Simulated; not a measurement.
Problem. Na (bcc (W type), Im-3m) is relaxed with DFT-r²SCAN with PAW potentials. What lattice parameters of the conventional cell result?

Solution. a = 4.224 Å.

Measured, for comparison: a (Å) 4.214 [static lattice; 0 K; as given in Daniel Mejia-Rodriguez, S. B. Trickey, Physical review. B. (2018), arXiv:1807.09216] against 4.224. The calculation is for a static lattice.

Symmetry was held in the r²SCAN relaxation.

Potentials: the earlier of the program's two PAW sets. The files were generated under PBE; for other functionals the program regenerates the frozen cores, and for LDA and PBEsol the local potential too.
